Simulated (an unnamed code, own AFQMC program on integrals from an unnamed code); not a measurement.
**C₄H₂ClS (doublet): quantum Monte Carlo beside coupled cluster as a fragment species, def2-SVP**

Aim: compute C₄H₂ClS (doublet) with auxiliary-field quantum Monte Carlo on the same integrals as coupled cluster, and set the energies side by side.


Plan: PBE (unrestricted); r2SCAN (unrestricted); CCSD(T) on UHF; PBE0 (unrestricted); B3LYP (unrestricted); CCSD(T) on UHF; wB97M-V (unrestricted); B2PLYP (unrestricted); MP2 on UHF; PBE (unrestricted); r2SCAN (unrestricted); PBE0 (unrestricted); B3LYP (unrestricted); wB97M-V (unrestricted); B2PLYP (unrestricted); CCSD(T) on ROHF; Phaseless AFQMC, CISD trial on ROHF.

4 further runs of the same task are left out: 4 that didn't finish.

## Step 1: The system

The geometry is a PBE0/def2-SVP stationary point (not a proven minimum).

8 atoms, charge 0, spin multiplicity 2.

Atoms are counted from 1 here; the program's logs count them from 0.

Bond lengths: Cl1–C2 1.717 Å, C2–C3 1.412 Å, C2–C6 1.373 Å, C3–C4 1.350 Å, C4–S5 1.735 Å, C4–H7 1.089 Å, S5–C6 1.719 Å, C6–H8 1.089 Å. Angles: Cl1–C2–C3 124.5°, Cl1–C2–C6 124.8°, C3–C2–C6 110.6°, C2–C3–C4 116.5°, C3–C4–S5 108.6°, C3–C4–H7 130.6°, S5–C4–H7 120.7°, C4–S5–C6 92.8°, C2–C6–S5 111.5°, C2–C6–H8 127.5°, S5–C6–H8 121.0°.

## Step 2: PBE (unrestricted)

The input, in.yaml:

```yaml
crystal:
  periodic: [false, false, false]
  atoms:
    - {symbol: Cl, position_ang: [0.429917, 0.256109, 2.590600]}
    - {symbol: C, position_ang: [0.071300, 0.203919, 0.912012]}
    - {symbol: C, position_ang: [0.574222, -0.764534, 0.015413]}
    - {symbol: C, position_ang: [0.186346, -0.652058, -1.273273]}
    - {symbol: S, position_ang: [-0.862448, 0.721972, -1.418271]}
    - {symbol: C, position_ang: [-0.741852, 1.095028, 0.255851]}
    - {symbol: H, position_ang: [0.429935, -1.260607, -2.143025]}
    - {symbol: H, position_ang: [-1.270720, 1.947371, 0.680094]}
basis:
  gaussian: {orbitals: def2-SVP}
magnetization: {spin_polarized: true, initial_magnetization: 1}
hamiltonian: {xc: {name: PBE}}
output: {orbitals: {seedname: orbitals}}
```

Launch:

```sh
$ dft run in.yaml --threads 1 --pin off --events-out ev --progress --plain --max-ram 5632MiB --backend cpu
```

Output:

```text
Functional definition: PBE
  name "PBE"
  cite "Perdew, Burke & Ernzerhof, Phys. Rev. Lett. 77, 3865 (1996) doi:10.1103/PhysRevLett.77.3865"
  parent pbe
  parameter kappa = 0.804
  parameter beta = 0.06672455060314922
  exchange = pbe_x(kappa = kappa, mu = beta*pi^2/3)
  correlation = pbe_c(beta = beta)
1148 factors; their error is unknown
mean field evaluation 1: about -27487.7016 eV, gradient 6.1e1 eV
mean field evaluation 2: about -27380.2262 eV, gradient 1.4e2 eV
mean field evaluation 4: about -27503.0404 eV, gradient 3.6e1 eV
mean field evaluation 8: about -27510.3096 eV, gradient 5.9e-1 eV
mean field evaluation 16: about -27510.2377 eV, gradient 2.2e-3 eV
mean field -27510.23772795 eV, -1010.9825893931 hartree, gradient 5.4e-5 eV, S^2 0.756657; 1 other end points of the search recorded, 0 dependent functions left out
reference -27510.23775575 eV, -1010.9825904148 hartree; 30, 29 occupied and 72, 73 virtual orbitals, 1148 factors
Total energy: -27510.23775575 eV, -1010.9825904148 hartree
```

Run time: 4.7 s. Hardware: 1 thread of AMD EPYC 7R13 (Zen 3), shared host; peak memory 2.4 GiB.

From the report: ⟨S²⟩ of the determinant 0.757 (pure doublet: 0.75).

## Step 3: r2SCAN (unrestricted)

Edit in.yaml of step 2 so:

```diff
@@ -14,3 +14,2 @@
 magnetization: {spin_polarized: true, initial_magnetization: 1}
-hamiltonian: {xc: {name: PBE}}
-output: {orbitals: {seedname: orbitals}}
+hamiltonian: {xc: {name: r2SCAN}}
```

Launched as before.

Output:

```text
Functional definition: r2SCAN
  name "r2SCAN"
  cite "Furness, Kaplan, Ning, Perdew & Sun, J. Phys. Chem. Lett. 11, 8208 (2020) doi:10.1021/acs.jpclett.0c02405"
  cite "Furness, Kaplan, Ning, Perdew & Sun, J. Phys. Chem. Lett. 11, 9248 (2020) doi:10.1021/acs.jpclett.0c03077"
  parent r2scan
  parameter k0 = 0.174
  parameter k1 = 0.065
  parameter a1 = 4.9479
  exchange = r2scan_x(k0 = k0, k1 = k1, a1 = a1)
  correlation = r2scan_c
1148 factors; their error is unknown
mean field evaluation 1: about -27502.8623 eV, gradient 5.4e1 eV
mean field evaluation 2: about -27436.7858 eV, gradient 1.1e2 eV
mean field evaluation 4: about -27518.4819 eV, gradient 2.3e1 eV
mean field evaluation 8: about -27521.4210 eV, gradient 4.6e-1 eV
mean field evaluation 16: about -27521.3506 eV, gradient 7.0e-3 eV
mean field -27521.35061450 eV, -1011.3909804414 hartree, gradient 4.0e-5 eV, S^2 0.762575; 0 other end points of the search recorded, 0 dependent functions left out
reference -27521.35062214 eV, -1011.3909807223 hartree; 30, 29 occupied and 72, 73 virtual orbitals, 1148 factors
Total energy: -27521.35062214 eV, -1011.3909807223 hartree
```

Wall time 8.5 s (1 thread of AMD EPYC 7R13 (Zen 3), shared host); peak memory 2.4 GiB.

From the report: ⟨S²⟩ of the determinant 0.763 (pure doublet: 0.75).

## Step 4: CCSD(T) on UHF

Edit in.yaml of step 3 so:

```diff
@@ -14,2 +14,2 @@
 magnetization: {spin_polarized: true, initial_magnetization: 1}
-hamiltonian: {xc: {name: r2SCAN}}
+correlation: {method: ccsd_t, electrons: outside_noble_gas, hamiltonian_folder: ham}
```

Launch:

```sh
$ dft run in.yaml --threads 1 --pin off --events-out ev --progress --plain --max-ram 16896MiB --backend cuda --devices 0, --max-vram 18GiB
```

Output, cut to the lines that bear on the results:

```text
Functional definition: HF
  name "HF"
  cite "Fock, Z. Phys. 61, 126 (1930) doi:10.1007/BF01340294"
  parent pbe
[...]
1009 factors; integrals over basis functions are off by at most 1.3e-3 eV
[...]
mean field -27461.22020072 eV, -1009.1812284927 hartree, gradient 1.9e-6 eV, S^2 1.153832; 9 other end points of the search recorded, 0 dependent functions left out
determinant -27461.22020072 eV, -1009.1812284927 hartree, with singles and doubles -27482.63335998 eV, -1009.9681475814 hartree
determinant -27459.08243982 eV, -1009.1026672287 hartree, with singles and doubles -27480.42552536 eV, -1009.8870111557 hartree
determinant -27458.37819421 eV, -1009.0767866799 hartree, with singles and doubles -27478.77183967 eV, -1009.8262393275 hartree
determinant -27458.04917455 eV, -1009.0646954307 hartree, with singles and doubles -27479.99687894 eV, -1009.8712586903 hartree
determinant -27458.04854396 eV, -1009.0646722568 hartree, with singles and doubles -27480.00411952 eV, -1009.8715247765 hartree
14 core orbitals not correlated: weight in the atoms' cores, before any rotation towards them, 1.000 or more for the frozen orbitals, at most 0.000 for the correlated occupied ones
reference -27461.22020072 eV, -1009.1812284927 hartree; 16, 15 occupied and 72, 73 virtual orbitals, 1009 factors
second order -19.76322214 eV of doubles, -0.00000000 eV of singles
cycle   1  -21.41385539 eV  change   -7.0e-4 eV  update   4.1e-3
[...]
cycle   8  -21.42000344 eV  change    1.1e-5 eV  update   1.8e-5
perturbative correction -0.93023344 eV, -0.0341854483 hartree
Total energy: -27483.57043759 eV, -1010.0025845485 hartree
```

Run time: 14 s. Hardware: 1 × NVIDIA H100 80GB HBM3 with 1 thread of AMD EPYC 7R13 (Zen 3), shared host; peak host memory 2.4 GiB.

From the report: ⟨S²⟩ of the determinant 1.154 (pure doublet: 0.75); correlation -22.3502 eV; T1 0.040; largest double amplitude 0.08.

This run also writes the integrals to the folder ham.

## Step 5: PBE0 (unrestricted)

Edit in.yaml of step 4 so:

```diff
@@ -14,2 +14,3 @@
 magnetization: {spin_polarized: true, initial_magnetization: 1}
-correlation: {method: ccsd_t, electrons: outside_noble_gas, hamiltonian_folder: ham}
+hamiltonian: {xc: {name: PBE0}}
+output: {orbitals: {seedname: orbitals}}
```

Launch:

```sh
$ dft run in.yaml --threads 1 --pin off --events-out ev --progress --plain --max-ram 5632MiB --backend cpu
```

Output:

```text
Functional definition: PBE0
  name "PBE0"
  cite "Adamo & Barone, J. Chem. Phys. 110, 6158 (1999) doi:10.1063/1.478522"
  cite "Perdew, Burke & Ernzerhof, Phys. Rev. Lett. 77, 3865 (1996) doi:10.1103/PhysRevLett.77.3865"
  parent pbe
  parameter a = 0.25
  parameter kappa = 0.804
  parameter beta = 0.06672455060314922
  exchange = (1 - a)*pbe_x(kappa = kappa, mu = beta*pi^2/3) + a*exact_x
  correlation = pbe_c(beta = beta)
1009 factors; integrals over basis functions are off by at most 1.3e-3 eV
mean field evaluation 1: about -27498.8504 eV, gradient 4.4e1 eV
mean field evaluation 2: about -27459.5405 eV, gradient 8.7e1 eV
mean field evaluation 4: about -27511.3466 eV, gradient 1.2e1 eV
mean field evaluation 8: about -27512.3642 eV, gradient 7.8e-1 eV
mean field evaluation 16: about -27512.3693 eV, gradient 5.8e-3 eV
mean field -27512.36925945 eV, -1011.0609217312 hartree, gradient 5.9e-5 eV, S^2 0.761668; 0 other end points of the search recorded, 0 dependent functions left out
reference -27512.36928018 eV, -1011.0609224928 hartree; 30, 29 occupied and 72, 73 virtual orbitals, 1009 factors
Total energy: -27512.36928018 eV, -1011.0609224928 hartree
```

It took 6 s on 1 thread of AMD EPYC 7R13 (Zen 3), shared host; peak memory 2.4 GiB.

From the report: ⟨S²⟩ of the determinant 0.762 (pure doublet: 0.75).

## Step 6: B3LYP (unrestricted)

Edit in.yaml of step 5 so:

```diff
@@ -14,3 +14,2 @@
 magnetization: {spin_polarized: true, initial_magnetization: 1}
-hamiltonian: {xc: {name: PBE0}}
-output: {orbitals: {seedname: orbitals}}
+hamiltonian: {xc: {name: B3LYP}}
```

Same command.

Output, cut to the lines that bear on the results:

```text
Functional definition: B3LYP
  name "B3LYP"
  cite "Stephens, Devlin, Chabalowski & Frisch, J. Phys. Chem. 98, 11623 (1994) doi:10.1021/j100096a001"
  cite "Becke, Phys. Rev. A 38, 3098 (1988) doi:10.1103/PhysRevA.38.3098"
  cite "Lee, Yang & Parr, Phys. Rev. B 37, 785 (1988) doi:10.1103/PhysRevB.37.785"
  cite "Vosko, Wilk & Nusair, Can. J. Phys. 58, 1200 (1980) doi:10.1139/p80-159"
[...]
1009 factors; integrals over basis functions are off by at most 1.3e-3 eV
[...]
mean field -27525.79551534 eV, -1011.5543275344 hartree, gradient 3.5e-5 eV, S^2 0.757993; 0 other end points of the search recorded, 0 dependent functions left out
reference -27525.79573864 eV, -1011.5543357405 hartree; 30, 29 occupied and 72, 73 virtual orbitals, 1009 factors
Total energy: -27525.79573864 eV, -1011.5543357405 hartree
```

It took 5.5 s on 1 thread of AMD EPYC 7R13 (Zen 3), shared host; peak memory 2.4 GiB.

From the report: ⟨S²⟩ of the determinant 0.758 (pure doublet: 0.75).

## Step 7: CCSD(T) on UHF

Edit in.yaml of step 6 so:

```diff
@@ -12,4 +12,4 @@
 basis:
-  gaussian: {orbitals: def2-SVP}
+  gaussian: {orbitals: def2-TZVPP}
 magnetization: {spin_polarized: true, initial_magnetization: 1}
-hamiltonian: {xc: {name: B3LYP}}
+correlation: {method: ccsd_t, electrons: outside_noble_gas}
```

Launch:

```sh
$ dft run in.yaml --threads 1 --pin off --events-out ev --progress --plain --max-ram 16896MiB --backend cuda --devices 0, --max-vram 18GiB
```

Output, cut to the lines that bear on the results:

```text
Functional definition: HF
  name "HF"
  cite "Fock, Z. Phys. 61, 126 (1930) doi:10.1007/BF01340294"
  parent pbe
[...]
1436 factors; integrals over basis functions are off by at most 9.2e-4 eV
[...]
mean field -27474.07076970 eV, -1009.6534781926 hartree, gradient 2.4e-6 eV, S^2 1.157955; 7 other end points of the search recorded, 0 dependent functions left out
determinant -27474.07076970 eV, -1009.6534781926 hartree, with singles and doubles -27500.94627886 eV, -1010.6411349372 hartree
determinant -27472.09159608 eV, -1009.5807449033 hartree, with singles and doubles -27498.99170047 eV, -1010.5693055064 hartree
determinant -27471.13994019 eV, -1009.5457721945 hartree, with singles and doubles -27498.57578949 eV, -1010.5540210596 hartree
14 core orbitals not correlated: weight in the atoms' cores, before any rotation towards them, 1.000 or more for the frozen orbitals, at most 0.000 for the correlated occupied ones
reference -27474.07076970 eV, -1009.6534781926 hartree; 16, 15 occupied and 206, 207 virtual orbitals, 1436 factors
second order -25.17244157 eV of doubles, -0.00000000 eV of singles
cycle   1  -26.64019715 eV  change    -1.5e0 eV  update   3.0e-2
[...]
cycle   9  -26.72786276 eV  change   -2.5e-5 eV  update   3.6e-5
perturbative correction -1.52150652 eV, -0.0559143334 hartree
Total energy: -27502.32013899 eV, -1010.6916233658 hartree
```

Run time: 29 s. Hardware: 1 × NVIDIA H100 80GB HBM3 with 1 thread of AMD EPYC 7R13 (Zen 3), shared host; peak host memory 2.4 GiB.

From the report: ⟨S²⟩ of the determinant 1.158 (pure doublet: 0.75); correlation -28.2494 eV; T1 0.040; largest double amplitude 0.07.

## Step 8: wB97M-V (unrestricted)

Edit in.yaml of step 7 so:

```diff
@@ -12,4 +12,5 @@
 basis:
-  gaussian: {orbitals: def2-TZVPP}
+  gaussian: {orbitals: def2-SVP}
 magnetization: {spin_polarized: true, initial_magnetization: 1}
-correlation: {method: ccsd_t, electrons: outside_noble_gas}
+hamiltonian: {xc: {name: wB97M-V}}
+output: {orbitals: {seedname: orbitals}}
```

Launch:

```sh
$ dft run in.yaml --threads 1 --pin off --events-out ev --progress --plain --max-ram 5632MiB --backend cpu
```

Output, cut to the lines that bear on the results:

```text
Functional definition: wB97M-V
  name "wB97M-V"
  cite "Mardirossian & Head-Gordon, J. Chem. Phys. 144, 214110 (2016) doi:10.1063/1.4952647"
  cite "Becke, J. Chem. Phys. 107, 8554 (1997) doi:10.1063/1.475007"
  cite "Vydrov & Van Voorhis, J. Chem. Phys. 133, 244103 (2010) doi:10.1063/1.3521275"
  # Of w^i u^j: cxij and so on, Table III.
[...]
  gx(w, u) = 1 - cx + cx01*u + cx10*w
  gss(w, u) = css00 + css04*u^4 + css10*w + css20*w^2 + css43*w^4*u^3
  gos(w, u) = cos00 + cos10*w + (cos20 + cos21*u)*w^2 + (cos60 + cos61*u)*w^6
[...]
      + integral(e_c_pw_mod_opposite_spin*gos(b97_w_opposite, b97_u_opposite)) + vv10(b, c)
1009 factors; integrals over basis functions are off by at most 1.3e-3 eV
246 factors; integrals over basis functions are off by at most 8.8e-6 eV
[...]
mean field -27522.40491087 eV, -1011.4297251185 hartree, gradient 5.5e-5 eV, S^2 0.760120; 0 other end points of the search recorded, 0 dependent functions left out
reference -27522.40494195 eV, -1011.4297262604 hartree; 30, 29 occupied and 72, 73 virtual orbitals, 1009 factors
Total energy: -27522.40494195 eV, -1011.4297262604 hartree
```

Wall time 20 s (1 thread of AMD EPYC 7R13 (Zen 3), shared host); peak memory 2.4 GiB.

From the report: ⟨S²⟩ of the determinant 0.760 (pure doublet: 0.75).

## Step 9: B2PLYP (unrestricted)

Edit in.yaml of step 8 so:

```diff
@@ -14,3 +14,3 @@
 magnetization: {spin_polarized: true, initial_magnetization: 1}
-hamiltonian: {xc: {name: wB97M-V}}
-output: {orbitals: {seedname: orbitals}}
+hamiltonian: {xc: {name: B2PLYP}}
+correlation: {electrons: outside_noble_gas}
```

Launched as before.

Output, cut to the lines that bear on the results:

```text
Functional definition: B2PLYP
  name "B2PLYP"
  cite "Grimme, J. Chem. Phys. 124, 034108 (2006) doi:10.1063/1.2148954"
  cite "Becke, Phys. Rev. A 38, 3098 (1988) doi:10.1103/PhysRevA.38.3098"
  cite "Lee, Yang & Parr, Phys. Rev. B 37, 785 (1988) doi:10.1103/PhysRevB.37.785"
[...]
1009 factors; integrals over basis functions are off by at most 1.3e-3 eV
[...]
mean field -27505.79491707 eV, -1010.8193191049 hartree, gradient 6.6e-6 eV, S^2 0.776685; 2 other end points of the search recorded, 0 dependent functions left out
14 core orbitals not correlated: weight in the atoms' cores, before any rotation towards them, 1.000 or more for the frozen orbitals, at most 0.000 for the correlated occupied ones
reference -27505.79506034 eV, -1010.8193243700 hartree; 16, 15 occupied and 72, 73 virtual orbitals, 1009 factors
second order -25.57674923 eV of doubles, -0.00000000 eV of singles
Total energy: -27512.70078263 eV, -1011.0731049834 hartree
```

Run time: 8.5 s. Hardware: 1 thread of AMD EPYC 7R13 (Zen 3), shared host; peak memory 2.4 GiB.

From the report: ⟨S²⟩ of the determinant 0.777 (pure doublet: 0.75).

## Step 10: MP2 on UHF

Edit in.yaml of step 9 so:

```diff
@@ -12,5 +12,4 @@
 basis:
-  gaussian: {orbitals: def2-SVP}
+  gaussian: {orbitals: "def2-QZVPP.json"}
 magnetization: {spin_polarized: true, initial_magnetization: 1}
-hamiltonian: {xc: {name: B2PLYP}}
-correlation: {electrons: outside_noble_gas}
+correlation: {method: mp2, electrons: outside_noble_gas}
```

Launch:

```sh
$ dft run in.yaml --threads 1 --pin off --events-out ev --progress --plain --max-ram 16896MiB --backend cuda --devices 0, --max-vram 18GiB
```

Output, cut to the lines that bear on the results:

```text
Functional definition: HF
  name "HF"
  cite "Fock, Z. Phys. 61, 126 (1930) doi:10.1007/BF01340294"
  parent pbe
[...]
2597 factors; integrals over basis functions are off by at most 8.6e-4 eV
[...]
mean field -27474.88750725 eV, -1009.6834927438 hartree, gradient 3.5e-6 eV, S^2 1.161151; 4 other end points of the search recorded, 0 dependent functions left out
14 core orbitals not correlated: weight in the atoms' cores, before any rotation towards them, 1.000 or more for the frozen orbitals, at most 0.000 for the correlated occupied ones
reference -27474.88750725 eV, -1009.6834927438 hartree; 16, 15 occupied and 398, 399 virtual orbitals, 2597 factors
second order -27.14437045 eV of doubles, -0.00000000 eV of singles
Total energy: -27502.03187770 eV, -1010.6810299588 hartree
```

It took 19 s on 1 × NVIDIA H100 80GB HBM3 with 1 thread of AMD EPYC 7R13 (Zen 3), shared host; peak host memory 2.4 GiB.

From the report: ⟨S²⟩ of the determinant 1.161 (pure doublet: 0.75).

## Step 11: PBE (unrestricted)

Edit in.yaml of step 10 so:

```diff
@@ -12,4 +12,5 @@
 basis:
-  gaussian: {orbitals: "def2-QZVPP.json"}
+  gaussian: {orbitals: def2-TZVP}
 magnetization: {spin_polarized: true, initial_magnetization: 1}
-correlation: {method: mp2, electrons: outside_noble_gas}
+hamiltonian: {xc: {name: PBE}}
+output: {orbitals: {seedname: orbitals}}
```

Launched as before.

Output:

```text
Functional definition: PBE
  name "PBE"
  cite "Perdew, Burke & Ernzerhof, Phys. Rev. Lett. 77, 3865 (1996) doi:10.1103/PhysRevLett.77.3865"
  parent pbe
  parameter kappa = 0.804
  parameter beta = 0.06672455060314922
  exchange = pbe_x(kappa = kappa, mu = beta*pi^2/3)
  correlation = pbe_c(beta = beta)
1325 factors; their error is unknown
mean field evaluation 1: about -27493.1159 eV, gradient 7.4e1 eV
mean field evaluation 2: about -27292.2528 eV, gradient 1.9e2 eV
mean field evaluation 4: about -27512.0744 eV, gradient 4.5e1 eV
mean field evaluation 8: about -27523.0440 eV, gradient 5.4e-1 eV
mean field evaluation 16: about -27523.0179 eV, gradient 5.9e-3 eV
mean field -27523.01794577 eV, -1011.4522537353 hartree, gradient 6.3e-5 eV, S^2 0.756641; 1 other end points of the search recorded, 0 dependent functions left out
reference -27523.01798181 eV, -1011.4522550598 hartree; 30, 29 occupied and 180, 181 virtual orbitals, 1325 factors
Total energy: -27523.01798181 eV, -1011.4522550598 hartree
```

Wall time 5.5 s (1 × NVIDIA H100 80GB HBM3 with 1 thread of AMD EPYC 7R13 (Zen 3), shared host); peak host memory 2.4 GiB.

From the report: ⟨S²⟩ of the determinant 0.757 (pure doublet: 0.75).

## Step 12: r2SCAN (unrestricted)

Edit in.yaml of step 11 so:

```diff
@@ -14,3 +14,2 @@
 magnetization: {spin_polarized: true, initial_magnetization: 1}
-hamiltonian: {xc: {name: PBE}}
-output: {orbitals: {seedname: orbitals}}
+hamiltonian: {xc: {name: r2SCAN}}
```

The command is unchanged.

Output:

```text
Functional definition: r2SCAN
  name "r2SCAN"
  cite "Furness, Kaplan, Ning, Perdew & Sun, J. Phys. Chem. Lett. 11, 8208 (2020) doi:10.1021/acs.jpclett.0c02405"
  cite "Furness, Kaplan, Ning, Perdew & Sun, J. Phys. Chem. Lett. 11, 9248 (2020) doi:10.1021/acs.jpclett.0c03077"
  parent r2scan
  parameter k0 = 0.174
  parameter k1 = 0.065
  parameter a1 = 4.9479
  exchange = r2scan_x(k0 = k0, k1 = k1, a1 = a1)
  correlation = r2scan_c
1325 factors; their error is unknown
mean field evaluation 1: about -27509.4216 eV, gradient 6.6e1 eV
mean field evaluation 2: about -27378.6112 eV, gradient 1.6e2 eV
mean field evaluation 4: about -27527.8006 eV, gradient 3.4e1 eV
mean field evaluation 8: about -27534.1047 eV, gradient 4.3e-1 eV
mean field evaluation 16: about -27534.0838 eV, gradient 1.6e-2 eV
mean field -27534.08379979 eV, -1011.8589163699 hartree, gradient 2.6e-5 eV, S^2 0.762383; 0 other end points of the search recorded, 0 dependent functions left out
reference -27534.08381150 eV, -1011.8589168002 hartree; 30, 29 occupied and 180, 181 virtual orbitals, 1325 factors
Total energy: -27534.08381150 eV, -1011.8589168002 hartree
```

It took 5.5 s on 1 × NVIDIA H100 80GB HBM3 with 1 thread of AMD EPYC 7R13 (Zen 3), shared host; peak host memory 2.4 GiB.

From the report: ⟨S²⟩ of the determinant 0.762 (pure doublet: 0.75).

## Step 13: PBE0 (unrestricted)

Edit in.yaml of step 12 so:

```diff
@@ -14,2 +14,3 @@
 magnetization: {spin_polarized: true, initial_magnetization: 1}
-hamiltonian: {xc: {name: r2SCAN}}
+hamiltonian: {xc: {name: PBE0}}
+output: {orbitals: {seedname: orbitals}}
```

Same command.

Output:

```text
Functional definition: PBE0
  name "PBE0"
  cite "Adamo & Barone, J. Chem. Phys. 110, 6158 (1999) doi:10.1063/1.478522"
  cite "Perdew, Burke & Ernzerhof, Phys. Rev. Lett. 77, 3865 (1996) doi:10.1103/PhysRevLett.77.3865"
  parent pbe
  parameter a = 0.25
  parameter kappa = 0.804
  parameter beta = 0.06672455060314922
  exchange = (1 - a)*pbe_x(kappa = kappa, mu = beta*pi^2/3) + a*exact_x
  correlation = pbe_c(beta = beta)
1347 factors; their error is unknown
mean field evaluation 1: about -27507.5482 eV, gradient 5.5e1 eV
mean field evaluation 2: about -27447.7540 eV, gradient 1.1e2 eV
mean field evaluation 4: about -27523.5327 eV, gradient 1.7e1 eV
mean field evaluation 8: about -27524.9903 eV, gradient 3.4e-1 eV
mean field evaluation 16: about -27525.0562 eV, gradient 6.3e-3 eV
mean field -27525.05619621 eV, -1011.5271580577 hartree, gradient 2.2e-5 eV, S^2 0.761479; 0 other end points of the search recorded, 0 dependent functions left out
reference -27525.05622339 eV, -1011.5271590564 hartree; 30, 29 occupied and 180, 181 virtual orbitals, 1347 factors
Total energy: -27525.05622339 eV, -1011.5271590564 hartree
```

Wall time 11 s (1 × NVIDIA H100 80GB HBM3 with 1 thread of AMD EPYC 7R13 (Zen 3), shared host); peak host memory 2.4 GiB.

From the report: ⟨S²⟩ of the determinant 0.761 (pure doublet: 0.75).

(Part 1 of 2 ends here.)
